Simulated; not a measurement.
# Si2NH (singlet): RKS PBE0, RPA-PBE over vertical spin and charge gaps and displaced geometries, cc-pVDZ

Aim: run Si2NH (singlet) with these functionals over vertical spin and charge gaps and displaced geometries, and hold them against the top wave-function level at the same points.

Method: cc-pVDZ, all electrons in the functionals, frozen cores in the correlation of double hybrids and RPA; program: unnamed code, Gaussian basis.

To be run: RKS PBE0, RPA-PBE, at charge 0, singlet; charge 0, triplet; charge 1, doublet; displaced geometry v1; displaced geometry v2 (not every functional at every point).

17 further runs of the same task are left out: 7 that didn't finish, 10 set aside as unsound or not needed.

### Step 1. What is computed

The geometry is a PBE0/def2-TZVP stationary point (not a proven minimum).

4 atoms, charge 0, spin multiplicity 1.

Atoms are counted from 1 here; the program's logs count them from 0.

Bond lengths: N1–Si2 1.576 Å, Si2–Si3 2.341 Å, Si3–H4 1.524 Å. Angles: N1–Si2–Si3 170.0°, Si2–Si3–H4 86.2°.

No dispersion term is added.

The geometry shown and the zero of energy belong to the point charge 0, singlet. The yardstick, UCCSD(T), and other wave-function levels (R restricted, U unrestricted, valence and pair active spaces) come from earlier runs.

### Step 2. RKS PBE0, charge 0, singlet

in.yaml

```yaml
crystal:
  periodic: [false, false, false]
  atoms:
    - {symbol: N, position_ang: [0.000000, -0.058160, 2.214672]}
    - {symbol: Si, position_ang: [0.000000, 0.085636, 0.645153]}
    - {symbol: Si, position_ang: [0.000000, -0.107473, -1.688146]}
    - {symbol: H, position_ang: [0.000000, 1.416707, -1.713659]}
basis:
  gaussian: {orbitals: cc-pVDZ}
hamiltonian: {xc: {name: PBE0}}
```

Launch:

```sh
> dft run in.yaml --threads 1 --pin off --events-out ev --progress --plain --max-ram 2393MiB
```

Output:

```text
Functional definition: PBE0
  name "PBE0"
  cite "Adamo & Barone, J. Chem. Phys. 110, 6158 (1999) doi:10.1063/1.478522"
  cite "Perdew, Burke & Ernzerhof, Phys. Rev. Lett. 77, 3865 (1996) doi:10.1103/PhysRevLett.77.3865"
  parent pbe
  parameter a = 0.25
  parameter kappa = 0.804
  parameter beta = 0.06672455060314922
  exchange = (1 - a)*pbe_x(kappa = kappa, mu = beta*pi^2/3) + a*exact_x
  correlation = pbe_c(beta = beta)
549 factors; integrals over basis functions are off by at most 1.3e-3 eV
mean field evaluation 1: about -17232.1812 eV, gradient 7.6e1 eV
mean field evaluation 2: about -17058.2725 eV, gradient 1.7e2 eV
mean field evaluation 4: about -17243.0832 eV, gradient 3.6e1 eV
mean field evaluation 8: about -17248.2416 eV, gradient 6.3e-1 eV
mean field evaluation 16: about -17248.2431 eV, gradient 2.0e-4 eV
mean field -17248.24311810 eV, -633.8612433111 hartree, gradient 1.1e-5 eV, S^2 0.000000; 0 other end points of the search recorded, 0 dependent functions left out
reference -17248.24314017 eV, -633.8612441220 hartree; 18, 18 occupied and 37, 37 virtual orbitals, 549 factors
Total energy: -17248.24314017 eV, -633.8612441220 hartree
```

Wall time 0.99 s (1 thread of Arm Neoverse V2, shared host).

### Step 3. RKS PBE0, displaced geometry v1

in.yaml

```yaml
crystal:
  periodic: [false, false, false]
  atoms:
    - {symbol: N, position_ang: [-0.017478, -0.068544, 2.240625]}
    - {symbol: Si, position_ang: [-0.018311, 0.059109, 0.659952]}
    - {symbol: Si, position_ang: [0.029653, -0.074690, -1.715960]}
    - {symbol: H, position_ang: [-0.073124, 1.386676, -1.711670]}
basis:
  gaussian: {orbitals: cc-pVDZ}
hamiltonian: {xc: {name: PBE0}}
```

Launched as before.

Output:

```text
Functional definition: PBE0
  name "PBE0"
  cite "Adamo & Barone, J. Chem. Phys. 110, 6158 (1999) doi:10.1063/1.478522"
  cite "Perdew, Burke & Ernzerhof, Phys. Rev. Lett. 77, 3865 (1996) doi:10.1103/PhysRevLett.77.3865"
  parent pbe
  parameter a = 0.25
  parameter kappa = 0.804
  parameter beta = 0.06672455060314922
  exchange = (1 - a)*pbe_x(kappa = kappa, mu = beta*pi^2/3) + a*exact_x
  correlation = pbe_c(beta = beta)
549 factors; integrals over basis functions are off by at most 1.3e-3 eV
mean field evaluation 1: about -17232.1388 eV, gradient 7.6e1 eV
mean field evaluation 2: about -17056.8934 eV, gradient 1.7e2 eV
mean field evaluation 4: about -17242.4054 eV, gradient 3.8e1 eV
mean field evaluation 8: about -17248.2006 eV, gradient 6.8e-1 eV
mean field evaluation 16: about -17248.2023 eV, gradient 3.4e-4 eV
mean field -17248.20234767 eV, -633.8597450256 hartree, gradient 8.9e-6 eV, S^2 0.000000; 0 other end points of the search recorded, 0 dependent functions left out
reference -17248.20236985 eV, -633.8597458405 hartree; 18, 18 occupied and 37, 37 virtual orbitals, 549 factors
Total energy: -17248.20236985 eV, -633.8597458405 hartree
```

Run time: 0.96 s. Hardware: 1 thread of Arm Neoverse V2, shared host.

From charge 0, singlet: +0.041 eV.

### Step 4. RKS PBE0, displaced geometry v2

in.yaml

```yaml
crystal:
  periodic: [false, false, false]
  atoms:
    - {symbol: N, position_ang: [0.099942, -0.050852, 2.208445]}
    - {symbol: Si, position_ang: [-0.064933, 0.101317, 0.650520]}
    - {symbol: Si, position_ang: [0.011688, -0.124215, -1.690960]}
    - {symbol: H, position_ang: [0.094796, 1.344695, -1.698259]}
basis:
  gaussian: {orbitals: cc-pVDZ}
hamiltonian: {xc: {name: PBE0}}
```

Same command.

Output:

```text
Functional definition: PBE0
  name "PBE0"
  cite "Adamo & Barone, J. Chem. Phys. 110, 6158 (1999) doi:10.1063/1.478522"
  cite "Perdew, Burke & Ernzerhof, Phys. Rev. Lett. 77, 3865 (1996) doi:10.1103/PhysRevLett.77.3865"
  parent pbe
  parameter a = 0.25
  parameter kappa = 0.804
  parameter beta = 0.06672455060314922
  exchange = (1 - a)*pbe_x(kappa = kappa, mu = beta*pi^2/3) + a*exact_x
  correlation = pbe_c(beta = beta)
549 factors; integrals over basis functions are off by at most 1.2e-3 eV
mean field evaluation 1: about -17232.1605 eV, gradient 7.6e1 eV
mean field evaluation 2: about -17062.0609 eV, gradient 1.7e2 eV
mean field evaluation 4: about -17242.6013 eV, gradient 3.7e1 eV
mean field evaluation 8: about -17248.1215 eV, gradient 5.1e-1 eV
mean field evaluation 16: about -17248.1983 eV, gradient 1.2e-3 eV
mean field -17248.19831622 eV, -633.8595968723 hartree, gradient 6.0e-6 eV, S^2 0.000000; 0 other end points of the search recorded, 0 dependent functions left out
reference -17248.19833851 eV, -633.8595976916 hartree; 18, 18 occupied and 37, 37 virtual orbitals, 549 factors
Total energy: -17248.19833851 eV, -633.8595976916 hartree
```

Wall time 0.96 s (1 thread of Arm Neoverse V2, shared host).

From charge 0, singlet: +0.045 eV.

### Step 5. RPA-PBE, charge 0, singlet

in.yaml

```yaml
crystal:
  periodic: [false, false, false]
  atoms:
    - {symbol: N, position_ang: [0.000000, -0.058160, 2.214672]}
    - {symbol: Si, position_ang: [0.000000, 0.085636, 0.645153]}
    - {symbol: Si, position_ang: [0.000000, -0.107473, -1.688146]}
    - {symbol: H, position_ang: [0.000000, 1.416707, -1.713659]}
basis:
  gaussian: {orbitals: cc-pVDZ}
magnetization: {spin_polarized: true, initial_magnetization: 0}
hamiltonian: {xc: {name: PBE}}
correlation: {method: rpa, electrons: outside_noble_gas}
```

The command is unchanged.

Output:

```text
Functional definition: PBE
  name "PBE"
  cite "Perdew, Burke & Ernzerhof, Phys. Rev. Lett. 77, 3865 (1996) doi:10.1103/PhysRevLett.77.3865"
  parent pbe
  parameter kappa = 0.804
  parameter beta = 0.06672455060314922
  exchange = pbe_x(kappa = kappa, mu = beta*pi^2/3)
  correlation = pbe_c(beta = beta)
549 factors; integrals over basis functions are off by at most 1.3e-3 eV
mean field evaluation 1: about -17226.7866 eV, gradient 6.2e1 eV
mean field evaluation 2: about -17226.7807 eV, gradient 6.2e1 eV
mean field evaluation 4: about -17242.3894 eV, gradient 2.1e1 eV
mean field evaluation 8: about -17247.3806 eV, gradient 1.2e0 eV
mean field evaluation 16: about -17247.3895 eV, gradient 7.9e-4 eV
mean field evaluation 32: about -17246.3976 eV, gradient 3.7e-3 eV
mean field evaluation 64: about -17246.3976 eV, gradient 2.2e-3 eV
mean field evaluation 96: about -17236.4776 eV, gradient 3.0e1 eV
mean field evaluation 128: about -17243.8121 eV, gradient 7.7e0 eV
mean field -17247.38953506 eV, -633.8298747129 hartree, gradient 2.1e-6 eV, S^2 0.000000; 12 other end points of the search recorded, 0 dependent functions left out
11 core orbitals not correlated: weight in the atoms' cores, before any rotation towards them, 1.000 or more for the frozen orbitals, at most 0.000 for the correlated occupied ones
reference -17215.53762365 eV, -632.6593385588 hartree; 7, 7 occupied and 37, 37 virtual orbitals, 549 factors
Total energy: -17232.05011662 eV, -633.2661614829 hartree
```

It took 12 s on 1 thread of Arm Neoverse V2, shared host.

From the report: ⟨S²⟩ of the determinant 0.000 (pure singlet: 0.00).

### Step 6. RPA-PBE, charge 0, triplet

Changes to in.yaml since step 5:

```diff
@@ -9,3 +9,3 @@
   gaussian: {orbitals: cc-pVDZ}
-magnetization: {spin_polarized: true, initial_magnetization: 0}
+magnetization: {spin_polarized: true, initial_magnetization: 2}
 hamiltonian: {xc: {name: PBE}}
```

Same command.

Output:

```text
Functional definition: PBE
  name "PBE"
  cite "Perdew, Burke & Ernzerhof, Phys. Rev. Lett. 77, 3865 (1996) doi:10.1103/PhysRevLett.77.3865"
  parent pbe
  parameter kappa = 0.804
  parameter beta = 0.06672455060314922
  exchange = pbe_x(kappa = kappa, mu = beta*pi^2/3)
  correlation = pbe_c(beta = beta)
549 factors; integrals over basis functions are off by at most 1.3e-3 eV
mean field evaluation 1: about -17225.1887 eV, gradient 6.2e1 eV
mean field evaluation 2: about -17225.1833 eV, gradient 6.2e1 eV
mean field evaluation 4: about -17239.9369 eV, gradient 2.9e1 eV
mean field evaluation 8: about -17246.5215 eV, gradient 2.1e0 eV
mean field evaluation 16: about -17246.5708 eV, gradient 1.4e-2 eV
mean field evaluation 32: about -17246.1137 eV, gradient 1.2e0 eV
mean field evaluation 64: about -17246.1461 eV, gradient 4.6e-1 eV
mean field evaluation 96: about -17246.4542 eV, gradient 6.6e-1 eV
mean field evaluation 128: about -17246.5708 eV, gradient 2.2e-6 eV
mean field -17246.57077636 eV, -633.7997858855 hartree, gradient 2.2e-6 eV, S^2 2.037597; 10 other end points of the search recorded, 0 dependent functions left out
11 core orbitals not correlated: weight in the atoms' cores, before any rotation towards them, 1.000 or more for the frozen orbitals, at most 0.000 for the correlated occupied ones
reference -17215.49592153 eV, -632.6578060338 hartree; 8, 6 occupied and 36, 38 virtual orbitals, 549 factors
Total energy: -17231.00226446 eV, -633.2276536262 hartree
```

It took 8.5 s on 1 thread of Arm Neoverse V2, shared host.

From the report: ⟨S²⟩ of the determinant 2.038 (pure triplet: 2.00).

From charge 0, singlet: +1.048 eV.

### Step 7. RPA-PBE, charge 1, doublet

Changes to in.yaml since step 6:

```diff
@@ -9,3 +9,4 @@
   gaussian: {orbitals: cc-pVDZ}
-magnetization: {spin_polarized: true, initial_magnetization: 2}
+total_charge: 1
+magnetization: {spin_polarized: true, initial_magnetization: 1}
 hamiltonian: {xc: {name: PBE}}
```

Same command.

Output:

```text
Functional definition: PBE
  name "PBE"
  cite "Perdew, Burke & Ernzerhof, Phys. Rev. Lett. 77, 3865 (1996) doi:10.1103/PhysRevLett.77.3865"
  parent pbe
  parameter kappa = 0.804
  parameter beta = 0.06672455060314922
  exchange = pbe_x(kappa = kappa, mu = beta*pi^2/3)
  correlation = pbe_c(beta = beta)
549 factors; integrals over basis functions are off by at most 1.3e-3 eV
mean field evaluation 1: about -17195.2452 eV, gradient 8.4e1 eV
mean field evaluation 2: about -17195.2372 eV, gradient 8.4e1 eV
mean field evaluation 4: about -17192.7076 eV, gradient 5.8e1 eV
mean field evaluation 8: about -17238.0053 eV, gradient 5.4e0 eV
mean field evaluation 16: about -17238.2133 eV, gradient 3.4e-2 eV
mean field evaluation 32: about -17235.3069 eV, gradient 1.3e1 eV
mean field evaluation 64: about -17238.2133 eV, gradient 7.0e-4 eV
mean field evaluation 96: about -17237.4479 eV, gradient 2.2e0 eV
mean field evaluation 128: about -17236.4306 eV, gradient 1.7e0 eV
mean field evaluation 160: about -17207.0981 eV, gradient 2.8e1 eV
mean field evaluation 192: about -17210.1459 eV, gradient 2.2e1 eV
mean field -17238.21330031 eV, -633.4926543059 hartree, gradient 9.7e-6 eV, S^2 0.787097; 13 other end points of the search recorded, 0 dependent functions left out
11 core orbitals not correlated: weight in the atoms' cores, before any rotation towards them, 1.000 or more for the frozen orbitals, at most 0.000 for the correlated occupied ones
reference -17207.92330504 eV, -632.3795175109 hartree; 7, 6 occupied and 37, 38 virtual orbitals, 549 factors
Total energy: -17222.89327645 eV, -632.9296538133 hartree
```

It took 13 s on 1 thread of Arm Neoverse V2, shared host.

From the report: ⟨S²⟩ of the determinant 0.787 (pure doublet: 0.75).

From charge 0, singlet: +9.157 eV.

### Step 8. RPA-PBE, displaced geometry v1

in.yaml

```yaml
crystal:
  periodic: [false, false, false]
  atoms:
    - {symbol: N, position_ang: [-0.017478, -0.068544, 2.240625]}
    - {symbol: Si, position_ang: [-0.018311, 0.059109, 0.659952]}
    - {symbol: Si, position_ang: [0.029653, -0.074690, -1.715960]}
    - {symbol: H, position_ang: [-0.073124, 1.386676, -1.711670]}
basis:
  gaussian: {orbitals: cc-pVDZ}
magnetization: {spin_polarized: true, initial_magnetization: 0}
hamiltonian: {xc: {name: PBE}}
correlation: {method: rpa, electrons: outside_noble_gas}
```

Launched as before.

Output:

```text
Functional definition: PBE
  name "PBE"
  cite "Perdew, Burke & Ernzerhof, Phys. Rev. Lett. 77, 3865 (1996) doi:10.1103/PhysRevLett.77.3865"
  parent pbe
  parameter kappa = 0.804
  parameter beta = 0.06672455060314922
  exchange = pbe_x(kappa = kappa, mu = beta*pi^2/3)
  correlation = pbe_c(beta = beta)
549 factors; integrals over basis functions are off by at most 1.3e-3 eV
mean field evaluation 1: about -17226.7170 eV, gradient 6.2e1 eV
mean field evaluation 2: about -17226.7115 eV, gradient 6.2e1 eV
mean field evaluation 4: about -17241.7749 eV, gradient 2.2e1 eV
mean field evaluation 8: about -17247.3256 eV, gradient 2.1e0 eV
mean field evaluation 16: about -17247.3528 eV, gradient 4.3e-4 eV
mean field evaluation 32: about -17247.1924 eV, gradient 1.8e0 eV
mean field evaluation 64: about -17246.1161 eV, gradient 2.3e0 eV
mean field evaluation 96: about -17212.4726 eV, gradient 3.8e1 eV
mean field -17247.35281346 eV, -633.8285252190 hartree, gradient 4.2e-6 eV, S^2 0.000000; 10 other end points of the search recorded, 0 dependent functions left out
11 core orbitals not correlated: weight in the atoms' cores, before any rotation towards them, 1.000 or more for the frozen orbitals, at most 0.000 for the correlated occupied ones
reference -17215.49968986 eV, -632.6579445175 hartree; 7, 7 occupied and 37, 37 virtual orbitals, 549 factors
Total energy: -17232.04705679 eV, -633.2660490362 hartree
```

Run time: 6 s. Hardware: 1 thread of Arm Neoverse V2, shared host.

From the report: ⟨S²⟩ of the determinant 0.000 (pure singlet: 0.00).

From charge 0, singlet: +0.003 eV.

### Step 9. RPA-PBE, displaced geometry v2

in.yaml

```yaml
crystal:
  periodic: [false, false, false]
  atoms:
    - {symbol: N, position_ang: [0.099942, -0.050852, 2.208445]}
    - {symbol: Si, position_ang: [-0.064933, 0.101317, 0.650520]}
    - {symbol: Si, position_ang: [0.011688, -0.124215, -1.690960]}
    - {symbol: H, position_ang: [0.094796, 1.344695, -1.698259]}
basis:
  gaussian: {orbitals: cc-pVDZ}
magnetization: {spin_polarized: true, initial_magnetization: 0}
hamiltonian: {xc: {name: PBE}}
correlation: {method: rpa, electrons: outside_noble_gas}
```

The command is unchanged.

Output:

```text
Functional definition: PBE
  name "PBE"
  cite "Perdew, Burke & Ernzerhof, Phys. Rev. Lett. 77, 3865 (1996) doi:10.1103/PhysRevLett.77.3865"
  parent pbe
  parameter kappa = 0.804
  parameter beta = 0.06672455060314922
  exchange = pbe_x(kappa = kappa, mu = beta*pi^2/3)
  correlation = pbe_c(beta = beta)
549 factors; integrals over basis functions are off by at most 1.2e-3 eV
mean field evaluation 1: about -17226.7357 eV, gradient 6.2e1 eV
mean field evaluation 2: about -17226.7304 eV, gradient 6.2e1 eV
mean field evaluation 4: about -17242.3527 eV, gradient 2.1e1 eV
mean field evaluation 8: about -17247.3299 eV, gradient 8.0e-1 eV
mean field evaluation 16: about -17247.3341 eV, gradient 1.4e-3 eV
mean field evaluation 32: about -17247.1702 eV, gradient 1.8e0 eV
mean field evaluation 64: about -17246.0615 eV, gradient 2.4e0 eV
mean field evaluation 96: about -17211.6566 eV, gradient 3.9e1 eV
mean field -17247.33410144 eV, -633.8278375649 hartree, gradient 4.0e-6 eV, S^2 0.000000; 10 other end points of the search recorded, 0 dependent functions left out
11 core orbitals not correlated: weight in the atoms' cores, before any rotation towards them, 1.000 or more for the frozen orbitals, at most 0.000 for the correlated occupied ones
reference -17215.51102981 eV, -632.6583612529 hartree; 7, 7 occupied and 37, 37 virtual orbitals, 549 factors
Total energy: -17232.00663692 eV, -633.2645636332 hartree
```

Run time: 6 s. Hardware: 1 thread of Arm Neoverse V2, shared host.

From the report: ⟨S²⟩ of the determinant 0.000 (pure singlet: 0.00).

From charge 0, singlet: +0.043 eV.

### Step 10. The comparison

No level is safe as a reference over these points; UCCSD(T) serves as a yardstick only. It comes from earlier runs at the same points. Energies in eV, counted from charge 0, singlet; blanks weren't run or aren't comparable.

| level | singlet to triplet | ionisation to the doublet cation | displacement v1 | displacement v2 |
| --- | --- | --- | --- | --- |
| UCCSD(T) | 0.927 | 8.950 | 0.009 | 0.050 |
| RKS PBE0 |  |  | 0.041 | 0.045 |
| RPA-PBE | 1.048 | 9.157 | 0.003 | 0.043 |

Largest miss and mean time a point (UCCSD(T) took 30 s a point; shared hosts):

| level | largest miss (eV) | where | time a point |
| --- | --- | --- | --- |
| RKS PBE0 | +0.031 | displacement v1 | 0.97 s |
| RPA-PBE | +0.207 | ionisation to the doublet cation | 9 s |

### Step 11. Summary of results

| quantity | value |
| --- | --- |
| singlet to triplet, UCCSD(T) | 0.927 eV |
| ionisation to the doublet cation, UCCSD(T) | 8.950 eV |
| displacement v1, UCCSD(T) | 0.009 eV |
| displacement v2, UCCSD(T) | 0.050 eV |
| largest miss, RKS PBE0 | +0.031 eV (displacement v1) |
| largest miss, RPA-PBE | +0.207 eV (ionisation to the doublet cation) |

Misses are known at 4 of 4 points at best, and only functionals with that many are ranked. RPA-PBE strays by up to 0.207 eV, at ionisation to the doublet cation. Functionals and the yardstick converge differently with the basis, so part of each miss in cc-pVDZ is the basis. The yardstick itself may be off where one determinant is a poor start.
